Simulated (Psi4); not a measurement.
# HNO (nitroxyl), step by step

Wanted: a geometry optimisation (HF/6-311G**), then vibrational wavenumbers (HF/6-311G**), then a single-point energy (MP2/cc-pVTZ) of HNO (nitroxyl). 

The calculation is run with Psi4 1.11.

**What was measured.**

From NIST CCCBDB, for the gas: dipole moment 1.67 D.

The runs below are set against these values where they give the same quantity.

## (1) The structure to begin with

HNO: 3 atoms, total charge 0, spin state singlet. SMILES: `N=O`. The coordinates come from a PBE0-D4/def2-TZVP relaxation. The run starts from this shape.

Bond lengths: N1–O2 1.190 Å, N1–H3 1.063 Å. Angles: O2–N1–H3 108.9°.

## (2) A structure relaxation at HF/6-311G(d,p) (density fitting) (run 1)

Contents of job.in:

```
memory 1600 MB

molecule system {
  N     -0.283700     0.312790    -0.117160
  O      0.755300     0.397200     0.456500
  H     -0.471600    -0.709980    -0.339350
}

set globals {
  basis        6-311G**
  reference    rhf
  geom_maxiter 60
}

result, w = opt('scf', return_wfn=True)
```

Command:

```sh
psi4 job.in job.out -n 1
```

job.out:

```text
[...]
  Running in cs symmetry.
[...]
  Nuclear repulsion =   30.697191710216298
[...]
  Multiplicity = 1
[...]
  Nalpha       = 8
  Nbeta        = 8
[...]
    Number of basis functions: 42
[...]
   @DF-RHF iter   1:  -129.79132670288942   -6.20372e-01   8.10353e-03 ADIIS/DIIS
[...]
   @DF-RHF iter   9:  -129.82415368632311   -3.29692e-12   9.89218e-09 DIIS
[...]
    Orbital Energies [Eh]
    ---------------------
    Doubly Occupied:
       1Ap   -20.641951     2Ap   -15.696333     3Ap    -1.562145
       4Ap    -0.986639     5Ap    -0.757086     6Ap    -0.672732
       1App   -0.609784     7Ap    -0.413982
[...]
  @DF-RHF Final Energy:  -129.82415368632311
   => Energetics <=
    Nuclear Repulsion Energy =             31.3337659433469682
    One-Electron Energy =                -239.6345368812744709
    Two-Electron Energy =                  78.4766172516043810
    Total Energy =                       -129.8241536863231147
[...]
 Multipole Moments:
 ------------------------------------------------------------------------------------
     Multipole            Electronic (a.u.)      Nuclear  (a.u.)        Total (a.u.)
 ------------------------------------------------------------------------------------
 L = 1.  Multiply by 2.5417464519 to convert [e a0] to [Debye]
 Dipole X            :          0.3875330           -0.7981541           -0.4106211
 Dipole Y            :          0.2837384           -0.9474622           -0.6637238
 Dipole Z            :          0.0000000            0.0000000            0.0000000
 Magnitude           :                                                    0.7804735
[...]
  -Total Gradient:
     Atom            X                  Y                   Z
    ------   -----------------  -----------------  -----------------
       1       -0.000253869227     0.000001289512     0.000000000000
       2        0.000296033726     0.000047640326     0.000000000000
       3       -0.000042164499    -0.000048929838     0.000000000000
[...]
    Final optimized geometry and variables:
    Molecular point group: cs
    Full point group: Cs
    Geometry (in Angstrom), charge = 0, multiplicity = 1:
    N           -0.591859317580    -0.013425347644     0.000000000000
    O            0.572101044686     0.075461204975     0.000000000000
    H           -0.856158074699    -1.011087601000     0.000000000000
    Psi4 run time: 0:00:01.52
[...]
```

Standard output:

```text
Optimizer: Optimization complete!
```

Wall time 2.4 s (1 thread of Intel Xeon 6975P-C (Granite Rapids), shared host); peak memory 0.21 GiB.

Step by step:

```csv
step,energy from the first frame kept (eV),largest force (eV/Å)
0,0.0000,2.4561
1,-0.0463,0.2023
2,-0.0459,0.3444
3,-0.0480,0.0154
```

After the run. Bond lengths: N1–O2 1.167 Å, N1–H3 1.032 Å. Angles: O2–N1–H3 109.2°.

## (3) Vibrational wavenumbers at HF/6-311G(d,p) (run 2)

Contents of hno.in:

```
memory 1600 mb

molecule {
  N
  O 1 R2
  H 1 R3 2 A3

  R2 = 1.167349
  R3 = 1.032078
  A3 = 109.20481
  units angstrom
  symmetry c1
}

set {
  basis                      6-311G**
  reference                  rhf
  t                          400.0
  rotational_symmetry_number 1
  scf_type                   pk
}

energy_value, wavefunction = frequency("scf", return_wfn=True)
print_variables()
```

Command:

```sh
psi4 hno.in hno.out -n 1
```

hno.out:

```text
[...]
  Running in c1 symmetry.
[...]
  Nuclear repulsion =   31.333771460428142
[...]
  Multiplicity = 1
[...]
  Nalpha       = 8
  Nbeta        = 8
[...]
    Number of basis functions: 42
[...]
   @RHF iter   1:  -129.79531258925493   -5.39490e-01   6.12314e-03 DIIS/ADIIS
[...]
  -Total Gradient:
     Atom            X                  Y                   Z
    ------   -----------------  -----------------  -----------------
       1        0.000013051475     0.000291426716     0.000000000000
       2        0.000024738121    -0.000334255178    -0.000000000000
       3       -0.000037789596     0.000042828462     0.000000000000
[...]
   @RHF iter  11:  -129.82420182609604   -3.72324e-12   7.99289e-09 DIIS
[...]
    Orbital Energies [Eh]
    ---------------------
    Doubly Occupied:
       1A    -20.641933     2A    -15.696304     3A     -1.562128
       4A     -0.986628     5A     -0.757088     6A     -0.672733
       7A     -0.609785     8A     -0.413962
[...]
  @RHF Final Energy:  -129.82420182609604
   => Energetics <=
    Nuclear Repulsion Energy =             31.3337714604281423
    One-Electron Energy =                -239.6348271453509540
    Two-Electron Energy =                  78.4768538588267717
    Total Energy =                       -129.8242018260960435
[...]
 Multipole Moments:
 ------------------------------------------------------------------------------------
     Multipole            Electronic (a.u.)      Nuclear  (a.u.)        Total (a.u.)
 ------------------------------------------------------------------------------------
 L = 1.  Multiply by 2.5417464519 to convert [e a0] to [Debye]
 Dipole X            :          0.2534662           -0.8839374           -0.6304712
 Dipole Y            :         -0.4081098            0.8679806            0.4598708
 Dipole Z            :          0.0000000            0.0000000            0.0000000
 Magnitude           :                                                    0.7803686
[...]
  ==> Harmonic Vibrational Analysis <==
[...]
  Freq [cm^-1]                1727.2236           1965.1875           3311.4832
[...]
  IR activ [km/mol]            37.4105             64.1469             61.7973
[...]
  Total E_0, Enthalpy at 0 [K]                                                         -129.80824578 [Eh]
[...]
  Total H, Enthalpy at  400.00 [K]                                                     -129.80315535 [Eh]
[...]
  Total G, Gibbs energy at  400.00 [K]                                                 -129.83815161 [Eh]
[...]
```

Wall time 3.3 s (1 thread of Intel Xeon 6975P-C (Granite Rapids), shared host); peak memory 0.22 GiB.

## (4) A single-point energy at MP2/cc-pVTZ (density fitting, density fitting for correlation) (run 3)

Contents of calc.py:

```python
import psi4

psi4.set_memory(1600000000)
psi4.set_num_threads(1)
psi4.core.set_output_file('psi4.out', False)

molecule = psi4.geometry("""
0 1
N     -0.51661522     0.58531621    -0.21149815
O      1.40847524     0.75239635     0.85265199
H     -0.86319855    -1.29000642    -0.62001536
units bohr
""")

psi4.set_options(dict(basis='cc-pVTZ', freeze_core='true'))

e_tot, wfn = psi4.energy('mp2', molecule=molecule, return_wfn=True)
print('E =', round(e_tot, 9))
```

Command:

```sh
python calc.py
```

psi4.out:

```text
[...]
  Running in cs symmetry.
[...]
  Nuclear repulsion =   31.333769824362783
[...]
  Multiplicity = 1
[...]
  Nalpha       = 8
  Nbeta        = 8
[...]
    Number of basis functions: 74
[...]
   @DF-RHF iter   1:  -129.81055486422719   -5.46772e-01   4.68626e-03 ADIIS/DIIS
[...]
   @DF-RHF iter  11:  -129.84021796526568   -7.90124e-12   8.15261e-09 DIIS
[...]
    Orbital Energies [Eh]
    ---------------------
    Doubly Occupied:
       1Ap   -20.645697     2Ap   -15.698451     3Ap    -1.560329
       4Ap    -0.987512     5Ap    -0.757949     6Ap    -0.674092
       1App   -0.611766     7Ap    -0.414386
[...]
  @DF-RHF Final Energy:  -129.84021796526568
   => Energetics <=
    Nuclear Repulsion Energy =             31.3337698243627827
    One-Electron Energy =                -239.6476131875978126
    Two-Electron Energy =                  78.4736253979693430
    Total Energy =                       -129.8402179652657082
[...]
 Multipole Moments:
 ------------------------------------------------------------------------------------
     Multipole            Electronic (a.u.)      Nuclear  (a.u.)        Total (a.u.)
 ------------------------------------------------------------------------------------
 L = 1.  Multiply by 2.5417464519 to convert [e a0] to [Debye]
 Dipole X            :          0.4017733           -0.7981549           -0.3963816
 Dipole Y            :          0.3064885           -0.9474617           -0.6409732
 Dipole Z            :          0.0000000            0.0000000            0.0000000
 Magnitude           :                                                    0.7536346
[...]
```

On the terminal:

```text
E = -130.268604472
```

It took 1.5 s on 1 thread of Intel Xeon 6975P-C (Granite Rapids), shared host; peak memory 0.2 GiB.

## (5) Outcome

```
                                                                  quantity             value
                               run 1, HF/6-311G**: total energy at the end     -129.82415 Eh
                                         run 1, HF/6-311G**: dipole moment            1.98 D
                                           run 1, HF/6-311G**: HOMO energy         -11.27 eV
                                           run 1, HF/6-311G**: LUMO energy           2.86 eV
                                         run 1, HF/6-311G**: HOMO–LUMO gap          14.12 eV
                                          run 2, HF/6-311G**: total energy     -129.82420 Eh
                                           run 2, HF/6-311G**: HOMO energy         -11.26 eV
                            run 2, HF/6-311G**: lowest harmonic wavenumber         1727 cm⁻¹
                           run 2, HF/6-311G**: highest harmonic wavenumber         3311 cm⁻¹
                                     run 2, HF/6-311G**: zero-point energy       41.9 kJ/mol
run 2, HF/6-311G**: ideal-gas entropy at 400 K (symmetry number 1 as used)  54.9 cal/(mol K)
                                          run 3, MP2/cc-pVTZ: total energy     -130.26860 Eh
                   run 3, MP2/cc-pVTZ: HOMO energy (Hartree–Fock orbitals)         -11.28 eV
                   run 3, MP2/cc-pVTZ: LUMO energy (Hartree–Fock orbitals)           2.77 eV
                 run 3, MP2/cc-pVTZ: HOMO–LUMO gap (Hartree–Fock orbitals)          14.04 eV
           run 3, MP2/cc-pVTZ: correlation energy (2 core orbitals frozen)        -428.4 mEh
```

In words: The optimisation (run 1, HF/6-311G**) took 4 steps and changed the energy by -0.048 eV. All 3 modes (run 2, HF/6-311G**) are real, so the shape is a minimum at this level. At HF/6-311G**: Experiment gives 1.67 D for the dipole moment (NIST CCCBDB), so the computed value is 0.31 D (19 %) too high.
